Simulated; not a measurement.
**C5H7N: a spread of methods and bases**

Aim: run C5H7N under a spread of inputs, and see what each costs and gives.

Method: the settings change from run to run; program: unnamed code, Gaussian basis.

### Step 1. The molecule

The geometry comes from an earlier relaxation with PBE0-D4 in a triple-zeta def2 set; it is a stationary point, not always the lowest conformer.

SMILES `Cn1cccc1`, 13 atoms, charge 0, spin multiplicity 1.

Atoms are counted from 1 here; the program's logs count them from 0.

Bond lengths: C1–N2 1.438 Å, C1–H7 1.094 Å, C1–H8 1.090 Å, C1–H9 1.090 Å, N2–C3 1.364 Å, N2–C6 1.364 Å, C3–C4 1.372 Å, C3–H10 1.079 Å, C4–C5 1.415 Å, C4–H11 1.079 Å, C5–C6 1.372 Å, C5–H12 1.079 Å, C6–H13 1.079 Å. Angles: N2–C1–H7 111.7°, N2–C1–H8 109.7°, N2–C1–H9 109.7°, H7–C1–H8 108.7°, H7–C1–H9 108.7°, H8–C1–H9 108.3°, C1–N2–C3 125.4°, C1–N2–C6 125.4°, C3–N2–C6 109.1°, N2–C3–C4 108.3°, N2–C3–H10 120.7°, C4–C3–H10 130.9°, C3–C4–C5 107.1°, C3–C4–H11 125.8°, C5–C4–H11 127.1°, C4–C5–C6 107.1°, C4–C5–H12 127.1°, C6–C5–H12 125.8° and more.

### Step 2. RPBE/def2-mTZVP

Options: the search for lower states set to off.

Contents of in.yaml:

```yaml
crystal:
  periodic: [false, false, false]
  atoms:
    - {symbol: C, position_ang: [-0.253077, -0.788940, 1.668209]}
    - {symbol: N, position_ang: [-0.099237, -0.191761, 0.369186]}
    - {symbol: C, position_ang: [0.418064, -0.813368, -0.728841]}
    - {symbol: C, position_ang: [0.493592, 0.102346, -1.748077]}
    - {symbol: C, position_ang: [0.006345, 1.329874, -1.241481]}
    - {symbol: C, position_ang: [-0.347297, 1.114652, 0.066835]}
    - {symbol: H, position_ang: [0.652475, -0.680213, 2.272221]}
    - {symbol: H, position_ang: [-0.476491, -1.850688, 1.560349]}
    - {symbol: H, position_ang: [-1.083217, -0.316220, 2.193793]}
    - {symbol: H, position_ang: [0.687044, -1.857479, -0.695540]}
    - {symbol: H, position_ang: [0.847602, -0.093719, -2.747971]}
    - {symbol: H, position_ang: [-0.087585, 2.262280, -1.775659]}
    - {symbol: H, position_ang: [-0.758199, 1.783226, 0.806966]}
basis:
  gaussian: {orbitals: def2-mTZVP}
hamiltonian: {xc: {name: RPBE}}
scf: {lower_state_search: off}
output: {forces: true}
```

On the command line:

```sh
dft run in.yaml --threads 4 --pin off --events-out ev --progress --plain --max-ram 10444MiB
```

The log of the run, shortened:

```text
Functional definition: RPBE
  name "RPBE"
  cite "Hammer, Hansen & Nørskov, Phys. Rev. B 59, 7413 (1999) doi:10.1103/PhysRevB.59.7413"
  cite "Perdew, Burke & Ernzerhof, Phys. Rev. Lett. 77, 3865 (1996) doi:10.1103/PhysRevLett.77.3865"
[...]
1366 factors; their error is unknown
[...]
mean field -6790.93772781 eV, -249.5623584340 hartree, gradient 9.7e-6 eV, S^2 0.000000; 0 other end points of the search recorded, 0 dependent functions left out
[...]
reference -6790.93777445 eV, -249.5623601482 hartree; 22, 22 occupied and 113, 113 virtual orbitals, 1366 factors
Total energy: -6790.93777445 eV, -249.5623601482 hartree
Atom 0 at    -0.253077    -0.788940     1.668209 Å, force    -0.040761    -0.155169     0.336942 eV/Å
Atom 1 at    -0.099237    -0.191761     0.369186 Å, force    -0.145123    -0.220183     0.393955 eV/Å
Atom 2 at     0.418064    -0.813368    -0.728841 Å, force     0.259518    -0.737626    -0.196325 eV/Å
Atom 3 at     0.493592     0.102346    -1.748077 Å, force     0.177360     0.086776    -0.596973 eV/Å
Atom 4 at     0.006345     1.329874    -1.241481 Å, force     0.039432     0.433087    -0.454146 eV/Å
Atom 5 at    -0.347297     1.114652     0.066835 Å, force    -0.291168     0.650598     0.376671 eV/Å
Atom 6 at     0.652475    -0.680213     2.272221 Å, force     0.232746     0.004791     0.211408 eV/Å
Atom 7 at    -0.476491    -1.850688     1.560349 Å, force    -0.060963    -0.290345     0.024187 eV/Å
Atom 8 at    -1.083217    -0.316220     2.193793 Å, force    -0.213685     0.095829     0.183614 eV/Å
Atom 9 at     0.687044    -1.857479    -0.695540 Å, force     0.086447    -0.308118    -0.005766 eV/Å
Atom 10 at     0.847602    -0.093719    -2.747971 Å, force     0.105278    -0.055026    -0.311018 eV/Å
Atom 11 at    -0.087585     2.262280    -1.775659 Å, force    -0.029417     0.284119    -0.171077 eV/Å
Atom 12 at    -0.758199     1.783226     0.806966 Å, force    -0.119663     0.211267     0.208527 eV/Å
Dipole moment:    -0.068385    -0.192917     0.401727 e Å
Checks for a lower state left out: stability, starts, cluster_reference, orbital_swaps, neighbouring_geometries, increment
```

It took 0.95 s on 4 threads of Arm Neoverse V2, shared host.

Largest force 0.806 eV/Å, dipole 2.17 D.

### Step 3. r2SCAN50/ANO-RCC-VTZP

Options: charge -1, multiplicity 2.

in.yaml, as its differences from that of step 2:

```diff
@@ -17,5 +17,5 @@
 basis:
-  gaussian: {orbitals: def2-mTZVP}
-hamiltonian: {xc: {name: RPBE}}
-scf: {lower_state_search: off}
-output: {forces: true}
+  gaussian: {orbitals: ANO-RCC-VTZP}
+total_charge: -1
+magnetization: {spin_polarized: true, initial_magnetization: 1}
+hamiltonian: {xc: {name: r2SCAN50}}
```

The command is unchanged.

The log of the run, shortened:

```text
Functional definition: r2SCAN50
  name "r2SCAN50"
  cite "Bursch, Neugebauer, Ehlert & Grimme, J. Chem. Phys. 156, 134105 (2022) doi:10.1063/5.0086040"
  cite "Furness, Kaplan, Ning, Perdew & Sun, J. Phys. Chem. Lett. 11, 8208 (2020) doi:10.1021/acs.jpclett.0c02405"
  cite "Furness, Kaplan, Ning, Perdew & Sun, J. Phys. Chem. Lett. 11, 9248 (2020) doi:10.1021/acs.jpclett.0c03077"
  parent r2scan
[...]
1946 factors; their error is unknown
[...]
mean field -6787.87446222 eV, -249.4497855001 hartree, gradient 1.7e-5 eV, S^2 0.750210; 6 other end points of the search recorded, 0 dependent functions left out
reference -6787.87448731 eV, -249.4497864220 hartree; 23, 22 occupied and 255, 256 virtual orbitals, 1946 factors
Total energy: -6787.87448731 eV, -249.4497864220 hartree
Relativity: scalar
```

Run time: 59 s. Hardware: 4 threads of Arm Neoverse V2, shared host; peak memory 1.6 GiB.

⟨S²⟩ 0.750.

### Step 4. r2SCAN/6-31++G**

Options: D3(BJ) dispersion.

in.yaml, as its differences from that of step 3:

```diff
@@ -17,5 +17,3 @@
 basis:
-  gaussian: {orbitals: ANO-RCC-VTZP}
-total_charge: -1
-magnetization: {spin_polarized: true, initial_magnetization: 1}
-hamiltonian: {xc: {name: r2SCAN50}}
+  gaussian: {orbitals: "6-31++G**"}
+hamiltonian: {xc: {name: r2SCAN}, dispersion: d3bj}
```

Same command.

The log of the run, shortened:

```text
Warning: the engine holds no damping parameters fitted to this dispersion correction and functional, so the run takes those fitted to r2scan beside the three-body term, which d3bj leaves out (hamiltonian.dispersion, under Limitations)
Functional definition: r2SCAN
  name "r2SCAN"
  cite "Furness, Kaplan, Ning, Perdew & Sun, J. Phys. Chem. Lett. 11, 8208 (2020) doi:10.1021/acs.jpclett.0c02405"
  cite "Furness, Kaplan, Ning, Perdew & Sun, J. Phys. Chem. Lett. 11, 9248 (2020) doi:10.1021/acs.jpclett.0c03077"
  parent r2scan
[...]
1588 factors; their error is unknown
[...]
mean field -6784.95311775 eV, -249.3424280708 hartree, gradient 2.4e-5 eV, S^2 0.000000; 0 other end points of the search recorded, 0 dependent functions left out
reference -6784.95315365 eV, -249.3424293901 hartree; 22, 22 occupied and 134, 134 virtual orbitals, 1588 factors
Total energy: -6785.03456159 eV, -249.3454210768 hartree
```

It took 3 s on 4 threads of Arm Neoverse V2, shared host.

### Step 5. B97M-V/def2-TZVPP

Options: atoms shaken by 0.08 Å, a grid of angular degree 11, a point charge of 1.00 e beside it, high accuracy.

Contents of in.yaml:

```yaml
crystal:
  periodic: [false, false, false]
  atoms:
    - {symbol: C, position_ang: [-0.191328, -0.633368, 1.627438]}
    - {symbol: N, position_ang: [-0.027661, -0.179630, 0.422845]}
    - {symbol: C, position_ang: [0.472765, -0.855823, -0.751456]}
    - {symbol: C, position_ang: [0.543590, 0.134930, -1.878132]}
    - {symbol: C, position_ang: [0.268711, 1.264205, -1.298514]}
    - {symbol: C, position_ang: [-0.257399, 1.138386, 0.092778]}
    - {symbol: H, position_ang: [0.551369, -0.670328, 2.370541]}
    - {symbol: H, position_ang: [-0.600562, -1.952885, 1.479754]}
    - {symbol: H, position_ang: [-1.251428, -0.406088, 2.257592]}
    - {symbol: H, position_ang: [0.774589, -1.906725, -0.656229]}
    - {symbol: H, position_ang: [0.857971, -0.041569, -2.777408]}
    - {symbol: H, position_ang: [-0.128363, 2.270942, -1.806537]}
    - {symbol: H, position_ang: [-0.773495, 1.858002, 0.719774]}
basis:
  gaussian: {orbitals: def2-TZVPP, final_grid: {core_spheres: 5, valence_spheres: 4, degree: 11}, point_charges: [{charge: 1.00, position_ang: [3.679, -0.811, 0.265]}]}
hamiltonian: {xc: {name: B97M-V}}
accuracy: high
output: {forces: true}
```

Same command.

The log of the run, shortened:

```text
Functional definition: B97M-V
  name "B97M-V"
  cite "Mardirossian & Head-Gordon, J. Chem. Phys. 142, 074111 (2015) doi:10.1063/1.4907719"
  cite "Becke, J. Chem. Phys. 107, 8554 (1997) doi:10.1063/1.475007"
  cite "Vydrov & Van Voorhis, J. Chem. Phys. 133, 244103 (2010) doi:10.1063/1.3521275"
  # Of w^i u^j: cxij and so on, Table III.
[...]
  gx(w, u) = cx00 + cx01*u + cx02*u^2 + (cx10 + cx11*u)*w
  gss(w, u) = css00 + css02*u^2 + css10*w + (css32*w^3 + css42*w^4)*u^2
  gos(w, u) = cos00 + cos01*u + cos03*u^3 + cos10*w + cos32*w^3*u^2
[...]
      + integral(e_c_pw_mod_opposite_spin*gos(b97_w_opposite, b97_u_opposite)) + vv10(b, c)
5115 factors; integrals over basis functions are off by at most 3.4e-8 eV
[...]
mean field -6787.96470351 eV, -249.4531018063 hartree, gradient 5.0e-8 eV, S^2 0.000000; 0 other end points of the search recorded, 0 dependent functions left out
[...]
Atom 3 at     0.543590     0.134930    -1.878132 Å, force    -0.220735    -4.575821     7.032043 eV/Å
Atom 4 at     0.268711     1.264205    -1.298514 Å, force    -5.599442     7.740198     3.493857 eV/Å
Atom 5 at    -0.257399     1.138386     0.092778 Å, force     2.453313    -0.976503    -3.510429 eV/Å
Atom 6 at     0.551369    -0.670328     2.370541 Å, force     1.211744     0.115101     0.576690 eV/Å
Atom 7 at    -0.600562    -1.952885     1.479754 Å, force     1.635022     3.429290     0.566130 eV/Å
Atom 8 at    -1.251428    -0.406088     2.257592 Å, force     2.971280     0.279533    -2.096836 eV/Å
Atom 9 at     0.774589    -1.906725    -0.656229 Å, force    -0.311584     0.672575    -0.163250 eV/Å
Atom 10 at     0.857971    -0.041569    -2.777408 Å, force     1.527959    -1.465330    -4.761346 eV/Å
Atom 11 at    -0.128363     2.270942    -1.806537 Å, force     1.863176    -2.297504     0.818011 eV/Å
Atom 12 at    -0.773495     1.858002     0.719774 Å, force     0.120775    -0.456120    -0.320026 eV/Å
Dipole moment:    -0.520369     0.113247     0.229569 e Å
```

It took 47 s on 4 threads of Arm Neoverse V2, shared host; peak memory 2.4 GiB.

Largest force 11.261 eV/Å, dipole 2.79 D.

### Step 6. PBE/cc-pVDZ

Contents of in.yaml:

```yaml
crystal:
  periodic: [false, false, false]
  atoms:
    - {symbol: C, position_ang: [-0.253077, -0.788940, 1.668209]}
    - {symbol: N, position_ang: [-0.099237, -0.191761, 0.369186]}
    - {symbol: C, position_ang: [0.418064, -0.813368, -0.728841]}
    - {symbol: C, position_ang: [0.493592, 0.102346, -1.748077]}
    - {symbol: C, position_ang: [0.006345, 1.329874, -1.241481]}
    - {symbol: C, position_ang: [-0.347297, 1.114652, 0.066835]}
    - {symbol: H, position_ang: [0.652475, -0.680213, 2.272221]}
    - {symbol: H, position_ang: [-0.476491, -1.850688, 1.560349]}
    - {symbol: H, position_ang: [-1.083217, -0.316220, 2.193793]}
    - {symbol: H, position_ang: [0.687044, -1.857479, -0.695540]}
    - {symbol: H, position_ang: [0.847602, -0.093719, -2.747971]}
    - {symbol: H, position_ang: [-0.087585, 2.262280, -1.775659]}
    - {symbol: H, position_ang: [-0.758199, 1.783226, 0.806966]}
basis:
  gaussian: {orbitals: cc-pVDZ}
hamiltonian: {xc: {name: PBE}}
output: {forces: true}
```

Launched as before.

The log of the run, shortened:

```text
Functional definition: PBE
  name "PBE"
  cite "Perdew, Burke & Ernzerhof, Phys. Rev. Lett. 77, 3865 (1996) doi:10.1103/PhysRevLett.77.3865"
  parent pbe
[...]
1504 factors; their error is unknown
[...]
mean field -6780.18927658 eV, -249.1673601371 hartree, gradient 1.0e-5 eV, S^2 0.000000; 0 other end points of the search recorded, 0 dependent functions left out
[...]
reference -6780.18930869 eV, -249.1673613169 hartree; 22, 22 occupied and 97, 97 virtual orbitals, 1504 factors
Total energy: -6780.18930869 eV, -249.1673613169 hartree
Atom 0 at    -0.253077    -0.788940     1.668209 Å, force     0.025904     0.065986    -0.134879 eV/Å
Atom 1 at    -0.099237    -0.191761     0.369186 Å, force    -0.140219    -0.248259     0.466824 eV/Å
Atom 2 at     0.418064    -0.813368    -0.728841 Å, force     0.142010    -0.495834    -0.022117 eV/Å
Atom 3 at     0.493592     0.102346    -1.748077 Å, force     0.096853     0.193548    -0.433603 eV/Å
Atom 4 at     0.006345     1.329874    -1.241481 Å, force     0.082162     0.229368    -0.418934 eV/Å
Atom 5 at    -0.347297     1.114652     0.066835 Å, force    -0.193227     0.349655     0.326861 eV/Å
Atom 6 at     0.652475    -0.680213     2.272221 Å, force     0.457833     0.037027     0.348794 eV/Å
Atom 7 at    -0.476491    -1.850688     1.560349 Å, force    -0.113548    -0.547147    -0.023866 eV/Å
Atom 8 at    -1.083217    -0.316220     2.193793 Å, force    -0.418796     0.224713     0.294739 eV/Å
Atom 9 at     0.687044    -1.857479    -0.695540 Å, force     0.144300    -0.564097     0.027872 eV/Å
Atom 10 at     0.847602    -0.093719    -2.747971 Å, force     0.190437    -0.106802    -0.546034 eV/Å
Atom 11 at    -0.087585     2.262280    -1.775659 Å, force    -0.053402     0.507321    -0.292613 eV/Å
Atom 12 at    -0.758199     1.783226     0.806966 Å, force    -0.220307     0.354521     0.406957 eV/Å
Dipole moment:    -0.066158    -0.194803     0.408437 e Å
```

Wall time 1.2 s (4 threads of Arm Neoverse V2, shared host).

Largest force 0.588 eV/Å, dipole 2.20 D.

[end of part 1 of 2]
